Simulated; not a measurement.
# PH₄ (doublet): correlated methods under varied settings at a displaced geometry (v1)

Aim: run PH₄ (doublet) at one geometry under a spread of methods and options, and see what each costs and gives.

Program: an electronic-structure code, Gaussian basis. Level of theory: the settings change from run to run. These are calculated values, not measurements.

15 further runs of the same task are left out: 4 that didn't finish, 11 set aside as unsound or not needed.

### 1 What is computed

The geometry is a PBE0/def2-TZVP stationary point (not a proven minimum) with its atoms shifted at random (size 0.040 Å).

5 atoms, charge 0, spin multiplicity 2.

Atoms are counted from 1 here; the program's logs count them from 0.

Bond lengths: P1–H2 1.530 Å, P1–H3 1.415 Å, P1–H4 1.461 Å, P1–H5 1.439 Å. Angles: H2–P1–H3 90.9°, H2–P1–H4 91.5°, H2–P1–H5 174.9°, H3–P1–H4 101.2°, H3–P1–H5 92.7°, H4–P1–H5 91.3°.

### 2 HF/cc-pVDZ

File in.yaml:

```yaml
crystal:
  periodic: [false, false, false]
  atoms:
    - {symbol: P, position_ang: [0.048719, -0.000113, 0.004732]}
    - {symbol: H, position_ang: [0.163836, -0.016255, -1.521089]}
    - {symbol: H, position_ang: [-0.812407, 1.121293, -0.049034]}
    - {symbol: H, position_ang: [-0.915184, -1.097997, -0.019232]}
    - {symbol: H, position_ang: [0.066638, -0.003580, 1.443947]}
basis:
  gaussian: {orbitals: cc-pVDZ}
magnetization: {spin_polarized: false, initial_magnetization: 1}
hamiltonian: {xc: hf}
scf: {lower_state_search: full}
output: {orbitals: {seedname: orbitals}}
```

On the command line:

```bash
> dft run in.yaml --threads 1 --pin off --events-out ev --progress --plain --max-ram 2393MiB
```

Standard output:

```text
Functional definition: HF
  name "HF"
  cite "Fock, Z. Phys. 61, 126 (1930) doi:10.1007/BF01340294"
  parent pbe
  exchange = exact_x
  correlation = 0
363 factors; integrals over basis functions are off by at most 1.2e-3 eV
mean field evaluation 1: about -9331.5759 eV, gradient 9.2e0 eV
mean field evaluation 2: about -9331.5979 eV, gradient 9.2e0 eV
mean field evaluation 4: about -9332.1682 eV, gradient 5.8e-1 eV
mean field evaluation 8: about -9332.1744 eV, gradient 6.5e-2 eV
mean field evaluation 16: about -9290.8349 eV, gradient 4.2e1 eV
mean field evaluation 32: about -9329.1404 eV, gradient 1.7e1 eV
mean field -9332.17453119 eV, -342.9510884462 hartree, gradient 9.6e-6 eV, S^2 0.750000; 3 other end points of the search recorded, 0 dependent functions left out
reference -9332.17453119 eV, -342.9510884462 hartree; 10, 9 occupied and 28, 29 virtual orbitals, 363 factors
Total energy: -9332.17453119 eV, -342.9510884462 hartree
```

It took 0.24 s on 1 thread of Arm Neoverse V2, shared host.

### 3 BCCD on ROHF/cc-pVDZ

in.yaml: that of step 2 with these lines changed.

```diff
@@ -11,4 +11,2 @@
 magnetization: {spin_polarized: false, initial_magnetization: 1}
-hamiltonian: {xc: hf}
-scf: {lower_state_search: full}
-output: {orbitals: {seedname: orbitals}}
+correlation: {method: bccd, electrons: all}
```

Launched as before.

Standard output (excerpt; [...] marks lines left out):

```text
Functional definition: HF
  name "HF"
  cite "Fock, Z. Phys. 61, 126 (1930) doi:10.1007/BF01340294"
  parent pbe
[...]
363 factors; integrals over basis functions are off by at most 1.2e-3 eV
[...]
mean field -9332.17453119 eV, -342.9510884462 hartree, gradient 4.0e-6 eV, S^2 0.750000; 0 other end points of the search recorded, 0 dependent functions left out
reference -9332.17453119 eV, -342.9510884462 hartree; 10, 9 occupied and 28, 29 virtual orbitals, 363 factors
second order -4.23107854 eV of doubles, -0.09870149 eV of singles
cycle   1  -4.97259179 eV  change   -6.4e-1 eV  update   5.9e-2
[...]
cycle   9  -5.18583608 eV  change    1.6e-5 eV  update   2.0e-5
Total energy: -9337.36036728 eV, -343.1416644072 hartree
```

It took 1.1 s on 1 thread of Arm Neoverse V2, shared host.

From the report: correlation -5.1858 eV; largest double amplitude 0.05.

### 4 NEVPT2(3,7)/cc-pVDZ

in.yaml: that of step 3 with these lines changed.

```diff
@@ -11,2 +11,2 @@
 magnetization: {spin_polarized: false, initial_magnetization: 1}
-correlation: {method: bccd, electrons: all}
+correlation: {method: sc_nevpt2, electrons: outside_noble_gas, active_space: {window: {electrons: 3, orbitals: 7}}}
```

Launched as before.

Standard output:

```text
Functional definition: HF
  name "HF"
  cite "Fock, Z. Phys. 61, 126 (1930) doi:10.1007/BF01340294"
  parent pbe
  exchange = exact_x
  correlation = 0
363 factors; integrals over basis functions are off by at most 1.2e-3 eV
mean field evaluation 1: about -9331.5759 eV, gradient 9.2e0 eV
mean field evaluation 2: about -9331.5979 eV, gradient 9.2e0 eV
mean field evaluation 4: about -9332.1682 eV, gradient 5.8e-1 eV
mean field evaluation 8: about -9332.1744 eV, gradient 6.5e-2 eV
mean field -9332.17453119 eV, -342.9510884462 hartree, gradient 4.0e-6 eV, S^2 0.750000; 0 other end points of the search recorded, 0 dependent functions left out
reference -9332.17453119 eV, -342.9510884462 hartree; 10, 9 occupied and 28, 29 virtual orbitals, 363 factors
state -9333.11996424 eV, -342.9858324700 hartree
state -9333.11996424 eV, -342.9858324700 hartree; corrected -9336.27276592 eV, -343.1016957947 hartree
Total energy: -9336.27276592 eV, -343.1016957947 hartree
```

Run time: 1 s. Hardware: 1 thread of Arm Neoverse V2, shared host.

From the report: 147 determinants; active occupations 1.96, 1.00, 0.02, 0.01, 0.01, 0.00, 0.00.

### 5 MRCISD+Q(relaxed)(5,5)/6-31G

in.yaml: that of step 4 with these lines changed.

```diff
@@ -9,4 +9,4 @@
 basis:
-  gaussian: {orbitals: cc-pVDZ}
+  gaussian: {orbitals: 6-31G}
 magnetization: {spin_polarized: false, initial_magnetization: 1}
-correlation: {method: sc_nevpt2, electrons: outside_noble_gas, active_space: {window: {electrons: 3, orbitals: 7}}}
+correlation: {method: fic_mrcisd_q_relaxed, electrons: valence, active_space: {window: {electrons: 5, orbitals: 5}, states: [{multiplicity: 2, weights: [1, 1, 1, 0.5]}], root: 0}}
```

The command is unchanged.

Standard output (excerpt; [...] marks lines left out):

```text
Functional definition: HF
  name "HF"
  cite "Fock, Z. Phys. 61, 126 (1930) doi:10.1007/BF01340294"
  parent pbe
[...]
450 factors; integrals over basis functions are off by at most 8.6e-8 eV
[...]
mean field -9329.62898586 eV, -342.8575413808 hartree, gradient 2.2e-6 eV, S^2 0.750000; 0 other end points of the search recorded, 0 dependent functions left out
reference -9329.62898586 eV, -342.8575413808 hartree; 10, 9 occupied and 11, 12 virtual orbitals, 450 factors
state -9330.08037014 eV, -342.8741294471 hartree
state -9325.69400697 eV, -342.7129335736 hartree
state -9324.41097794 eV, -342.6657831266 hartree
state -9323.27910311 eV, -342.6241874937 hartree
contracted CI cycle   1: correlation -0.00000000 eV, -0.0000000000 hartree, residual 1.04e1 eV
contracted CI cycle   2: correlation -2.14787317 eV, -0.0789328830 hartree, residual 1.78e0 eV
[...]
contracted CI cycle  30: correlation -2.69551494 eV, -0.0990583470 hartree, residual 5.24e-2 eV
contracted CI cycle  31: correlation -2.69555855 eV, -0.0990599494 hartree, residual 1.61e-2 eV
contracted CI cycle  32: correlation -2.69556426 eV, -0.0990601593 hartree, residual 6.05e-3 eV
contracted CI cycle  33: correlation -2.69556577 eV, -0.0990602151 hartree, residual 4.93e-3 eV
contracted CI cycle  34: correlation -2.69556911 eV, -0.0990603377 hartree, residual 1.41e-2 eV
contracted CI cycle  35: correlation -2.69556505 eV, -0.0990601884 hartree, residual 7.09e-3 eV
contracted CI cycle  36: correlation -2.69556543 eV, -0.0990602025 hartree, residual 3.12e-3 eV
contracted CI cycle  37: correlation -2.69556522 eV, -0.0990601948 hartree, residual 1.85e-3 eV
contracted CI cycle  38: correlation -2.69556533 eV, -0.0990601986 hartree, residual 1.13e-3 eV
state -9323.27910311 eV, -342.6241874937 hartree; corrected -9326.22546747 eV, -342.7324643870 hartree
Total energy: -9332.43022842 eV, -342.9604851459 hartree
```

Run time: 1.7 s. Hardware: 1 thread of Arm Neoverse V2, shared host.

From the report: 100 determinants; active occupations (of the averaged states) 1.97, 1.80, 0.64, 0.32, 0.27.

### 6 BCCD(T)/cc-pVDZ

File in.yaml:

```yaml
crystal:
  periodic: [false, false, false]
  atoms:
    - {symbol: P, position_ang: [0.048719, -0.000113, 0.004732]}
    - {symbol: H, position_ang: [0.163836, -0.016255, -1.521089]}
    - {symbol: H, position_ang: [-0.812407, 1.121293, -0.049034]}
    - {symbol: H, position_ang: [-0.915184, -1.097997, -0.019232]}
    - {symbol: H, position_ang: [0.066638, -0.003580, 1.443947]}
basis:
  gaussian: {orbitals: cc-pVDZ, point_charges: [{charge: -1.00, position_ang: [4.696, 0.962, -0.045]}]}
magnetization: {spin_polarized: true, initial_magnetization: 1}
hamiltonian: {xc: {name: B3LYP}}
correlation: {method: bccd_t, electrons: outside_noble_gas}
scf: {lower_state_search: light}
```

The command is unchanged.

Standard output (excerpt; [...] marks lines left out):

```text
Functional definition: B3LYP
  name "B3LYP"
  cite "Stephens, Devlin, Chabalowski & Frisch, J. Phys. Chem. 98, 11623 (1994) doi:10.1021/j100096a001"
  cite "Becke, Phys. Rev. A 38, 3098 (1988) doi:10.1103/PhysRevA.38.3098"
  cite "Lee, Yang & Parr, Phys. Rev. B 37, 785 (1988) doi:10.1103/PhysRevB.37.785"
  cite "Vosko, Wilk & Nusair, Can. J. Phys. 58, 1200 (1980) doi:10.1139/p80-159"
[...]
363 factors; integrals over basis functions are off by at most 1.2e-3 eV
[...]
mean field -9351.77706846 eV, -343.6714684039 hartree, gradient 6.8e-6 eV, S^2 0.756623; 0 other end points of the search recorded, 0 dependent functions left out
5 core orbitals not correlated: weight in the atoms' cores, before any rotation towards them, 1.000 or more for the frozen orbitals, at most 0.000 for the correlated occupied ones
reference -9332.12612448 eV, -342.9493095323 hartree; 5, 4 occupied and 28, 29 virtual orbitals, 363 factors
second order -4.07983688 eV of doubles, -0.13717363 eV of singles
cycle   1  -4.76716781 eV  change   -5.5e-1 eV  update   5.3e-2
[...]
cycle   9  -4.97214768 eV  change    3.7e-6 eV  update   7.1e-6
perturbative correction -0.11423238 eV, -0.0041979625 hartree
Total energy: -9337.21250454 eV, -343.1362305517 hartree
```

Wall time 1.2 s (1 thread of Arm Neoverse V2, shared host).

From the report: ⟨S²⟩ of the determinant 0.757 (pure doublet: 0.75); correlation -5.0864 eV; largest double amplitude 0.05.

### 7 CISD/6-31G*

File in.yaml:

```yaml
crystal:
  periodic: [false, false, false]
  atoms:
    - {symbol: P, position_ang: [0.048719, -0.000113, 0.004732]}
    - {symbol: H, position_ang: [0.163836, -0.016255, -1.521089]}
    - {symbol: H, position_ang: [-0.812407, 1.121293, -0.049034]}
    - {symbol: H, position_ang: [-0.915184, -1.097997, -0.019232]}
    - {symbol: H, position_ang: [0.066638, -0.003580, 1.443947]}
basis:
  gaussian: {orbitals: "6-31G*"}
magnetization: {spin_polarized: false, initial_magnetization: 1}
hamiltonian: {pseudopotentials: {relativity: scalar}}
correlation: {active_space: {ras: {orbitals: [4, 1, 17], electrons: 9, max_holes: 2, max_particles: 2}, fixed_orbitals: true}}
accuracy: high
output: {forces: true}
```

The command is unchanged.

Standard output (excerpt; [...] marks lines left out):

```text
Functional definition: HF
  name "HF"
  cite "Fock, Z. Phys. 61, 126 (1930) doi:10.1007/BF01340294"
  parent pbe
[...]
527 factors; integrals over basis functions are off by at most 4.1e-9 eV
[...]
mean field -9351.39875587 eV, -343.6575656724 hartree, gradient 1.4e-8 eV, S^2 0.750000; 0 other end points of the search recorded, 0 dependent functions left out
reference -9351.39875587 eV, -343.6575656724 hartree; 10, 9 occupied and 17, 18 virtual orbitals, 527 factors
state -9355.09214453 eV, -343.7932952023 hartree
[...]
Total energy: -9355.09214453 eV, -343.7932952023 hartree
Relativity: scalar
Atom 0 at     0.048719    -0.000113     0.004732 Å, force    -0.956578    -0.680470    -0.859828 eV/Å
Atom 1 at     0.163836    -0.016255    -1.521089 Å, force     0.163797    -0.034651    -0.201984 eV/Å
Atom 2 at    -0.812407     1.121293    -0.049034 Å, force    -0.000347    -0.073492     0.035944 eV/Å
Atom 3 at    -0.915184    -1.097997    -0.019232 Å, force     0.606150     0.756340    -0.041240 eV/Å
Atom 4 at     0.066638    -0.003580     1.443947 Å, force     0.186978     0.032273     1.067109 eV/Å
Dipole moment:    -0.109140     0.014875     0.044844 e Å
```

Wall time 0.73 s (1 thread of Arm Neoverse V2, shared host).

From the report: 12,466 determinants.

### 8 NEVPT4(SD)(9,5)/def2-mTZVP

File in.yaml:

```yaml
crystal:
  periodic: [false, false, false]
  atoms:
    - {symbol: P, position_ang: [0.048719, -0.000113, 0.004732]}
    - {symbol: H, position_ang: [0.163836, -0.016255, -1.521089]}
    - {symbol: H, position_ang: [-0.812407, 1.121293, -0.049034]}
    - {symbol: H, position_ang: [-0.915184, -1.097997, -0.019232]}
    - {symbol: H, position_ang: [0.066638, -0.003580, 1.443947]}
basis:
  gaussian: {orbitals: def2-mTZVP}
magnetization: {spin_polarized: false, initial_magnetization: 1}
correlation: {method: fic_nevpt4_sd, electrons: outside_noble_gas, active_space: {window: {electrons: 9, orbitals: 5}, states: [{multiplicity: 2, weights: [1, 0.5, 1, 1]}], root: 3}}
scf: {lower_state_search: light}
```

Launched as before.

Standard output (excerpt; [...] marks lines left out):

```text
Functional definition: HF
  name "HF"
  cite "Fock, Z. Phys. 61, 126 (1930) doi:10.1007/BF01340294"
  parent pbe
[...]
587 factors; integrals over basis functions are off by at most 2.5e-7 eV
[...]
mean field -9332.09659746 eV, -342.9482244345 hartree, gradient 2.2e-6 eV, S^2 0.750000; 0 other end points of the search recorded, 0 dependent functions left out
reference -9332.09659746 eV, -342.9482244345 hartree; 10, 9 occupied and 24, 25 virtual orbitals, 587 factors
state -9331.97262843 eV, -342.9436686565 hartree
state -9325.93121422 eV, -342.7216507795 hartree
state -9323.52596606 eV, -342.6332595398 hartree
state -9323.41999764 eV, -342.6293652721 hartree
state -9331.97262843 eV, -342.9436686565 hartree; corrected -9335.95169372 eV, -343.0898966087 hartree
state -9325.93121422 eV, -342.7216507795 hartree; corrected -9330.39701478 eV, -342.8857659228 hartree
state -9323.52596606 eV, -342.6332595398 hartree; corrected -9328.78605608 eV, -342.8265642826 hartree
state -9323.41999764 eV, -342.6293652721 hartree; corrected -9328.62792257 eV, -342.8207529833 hartree
Total energy: -9328.62792257 eV, -342.8207529833 hartree
```

It took 0.54 s on 1 thread of Arm Neoverse V2, shared host.

From the report: 5 determinants; active occupations (of the averaged states) 2.00, 1.86, 1.71, 1.71, 1.71.

### 9 MP2 on ROHF/cc-pVDZ

File in.yaml:

```yaml
crystal:
  periodic: [false, false, false]
  atoms:
    - {symbol: P, position_ang: [0.048719, -0.000113, 0.004732]}
    - {symbol: H, position_ang: [0.163836, -0.016255, -1.521089]}
    - {symbol: H, position_ang: [-0.812407, 1.121293, -0.049034]}
    - {symbol: H, position_ang: [-0.915184, -1.097997, -0.019232]}
    - {symbol: H, position_ang: [0.066638, -0.003580, 1.443947]}
basis:
  gaussian: {orbitals: cc-pVDZ, point_charges: [{charge: -0.50, position_ang: [4.057, -0.879, 0.631]}]}
magnetization: {spin_polarized: false, initial_magnetization: 1}
correlation: {method: mp2, electrons: valence}
output: {forces: true}
```

Same command.

Standard output (excerpt; [...] marks lines left out):

```text
Functional definition: HF
  name "HF"
  cite "Fock, Z. Phys. 61, 126 (1930) doi:10.1007/BF01340294"
  parent pbe
[...]
363 factors; integrals over basis functions are off by at most 1.2e-3 eV
[...]
mean field -9332.17149662 eV, -342.9509769276 hartree, gradient 5.7e-6 eV, S^2 0.750000; 0 other end points of the search recorded, 0 dependent functions left out
[...]
5 core orbitals not correlated: weight in the atoms' cores, before any rotation towards them, 1.000 or more for the frozen orbitals, at most 0.000 for the correlated occupied ones
reference -9332.17149662 eV, -342.9509769276 hartree; 5, 4 occupied and 28, 29 virtual orbitals, 363 factors
second order -3.99726727 eV of doubles, -0.09637548 eV of singles
[...]
Total energy: -9336.26513936 eV, -343.1014155238 hartree
Atom 0 at     0.048719    -0.000113     0.004732 Å, force    -0.669273    -0.715080    -0.844434 eV/Å
Atom 1 at     0.163836    -0.016255    -1.521089 Å, force     0.137373    -0.034927    -0.325945 eV/Å
Atom 2 at    -0.812407     1.121293    -0.049034 Å, force    -0.149687     0.004307     0.019299 eV/Å
Atom 3 at    -0.915184    -1.097997    -0.019232 Å, force     0.505336     0.721751    -0.051939 eV/Å
Atom 4 at     0.066638    -0.003580     1.443947 Å, force     0.177864     0.029232     1.197048 eV/Å
Dipole moment:    -0.008421    -0.004116     0.068802 e Å
```

Run time: 0.33 s. Hardware: 1 thread of Arm Neoverse V2, shared host.

### 10 BCCD/def2-mTZVP

in.yaml: that of step 9 with these lines changed.

```diff
@@ -9,5 +9,7 @@
 basis:
-  gaussian: {orbitals: cc-pVDZ, point_charges: [{charge: -0.50, position_ang: [4.057, -0.879, 0.631]}]}
-magnetization: {spin_polarized: false, initial_magnetization: 1}
-correlation: {method: mp2, electrons: valence}
+  gaussian: {orbitals: def2-mTZVP}
+magnetization: {spin_polarized: true, initial_magnetization: 1}
+hamiltonian: {xc: {name: PBE0}}
+correlation: {method: bccd, electrons: all, diis_vectors: 2}
+scf: {lower_state_search: off}
 output: {forces: true}
```

Launched as before.

Standard output (excerpt; [...] marks lines left out):

```text
Functional definition: PBE0
  name "PBE0"
  cite "Adamo & Barone, J. Chem. Phys. 110, 6158 (1999) doi:10.1063/1.478522"
  cite "Perdew, Burke & Ernzerhof, Phys. Rev. Lett. 77, 3865 (1996) doi:10.1103/PhysRevLett.77.3865"
  parent pbe
[...]
321 factors; integrals over basis functions are off by at most 8.5e-4 eV
[...]
mean field -9347.53791886 eV, -343.5156825292 hartree, gradient 2.5e-6 eV, S^2 0.757588; 0 other end points of the search recorded, 0 dependent functions left out
reference -9332.05086241 eV, -342.9465437023 hartree; 10, 9 occupied and 24, 25 virtual orbitals, 321 factors
second order -4.05563602 eV of doubles, -0.18457726 eV of singles
cycle   1  -4.62303836 eV  change   -3.9e-1 eV  update   5.7e-2
[...]
cycle  14  -4.84756094 eV  change   -1.9e-7 eV  update   1.9e-6
[...]
Total energy: -9336.89842335 eV, -343.1246882809 hartree
Atom 0 at     0.048719    -0.000113     0.004732 Å, force    -0.838721    -0.647445    -0.816114 eV/Å
Atom 1 at     0.163836    -0.016255    -1.521089 Å, force     0.202075    -0.036399    -0.415895 eV/Å
Atom 2 at    -0.812407     1.121293    -0.049034 Å, force    -0.073426    -0.011572     0.032090 eV/Å
Atom 3 at    -0.915184    -1.097997    -0.019232 Å, force     0.499003     0.664497    -0.042209 eV/Å
Atom 4 at     0.066638    -0.003580     1.443947 Å, force     0.211069     0.030918     1.242128 eV/Å
Dipole moment:    -0.086324     0.012846     0.048262 e Å
Checks for a lower state left out: starts, cluster_reference, orbital_swaps, neighbouring_geometries, increment
```

Wall time 3.4 s (1 thread of Arm Neoverse V2, shared host).

From the report: ⟨S²⟩ of the determinant 0.758 (pure doublet: 0.75); correlation -4.8476 eV; largest double amplitude 0.05.

### 11 The runs in one table

Where basis and cores are those of an earlier UCCSDT(Q)/cc-pVDZ run (-9337.2929 eV), and the state is the same kind, the miss against it is given.

```csv
level,correlated,functions,energy (eV),from UCCSDT(Q) (meV),time
HF/cc-pVDZ,,38,-9332.1745,5118.4,0.24 s
BCCD on ROHF/cc-pVDZ,all,38,-9337.3604,,1.1 s
"NEVPT2(3,7)/cc-pVDZ",outside noble gas,38,-9336.2728,1020.1,1 s
"MRCISD+Q(relaxed)(5,5)/6-31G (lowest root of an average)",valence,21,-9332.4302,,1.7 s
"BCCD(T)/cc-pVDZ (beside a point charge, on B3LYP orbitals)",outside noble gas,38,-9337.2125,,1.2 s
CISD/6-31G* (relativity set),valence,27,-9355.0921,,0.73 s
"NEVPT4(SD)(9,5)/def2-mTZVP (excited root 3 of an average)",outside noble gas,34,-9328.6279,,0.54 s
MP2 on ROHF/cc-pVDZ (beside a point charge),valence,38,-9336.2651,,0.33 s
BCCD/def2-mTZVP (on PBE0 orbitals),all,34,-9336.8984,,3.4 s
```

### 12 Outcome

| quantity | value |
| --- | --- |
| runs | 9 |
| quickest | HF/cc-pVDZ, 0.24 s |
| slowest | BCCD/def2-mTZVP (on PBE0 orbitals), 3.4 s |

What this shows: Total energies in different bases, with other cores or another treatment of relativity can't be set against each other. BCCD/def2-mTZVP (on PBE0 orbitals) took 14 times as long as HF/cc-pVDZ; the jobs differ in more than the method. Hartree-Fock, CASSCF and CASCI lack dynamic correlation by design.
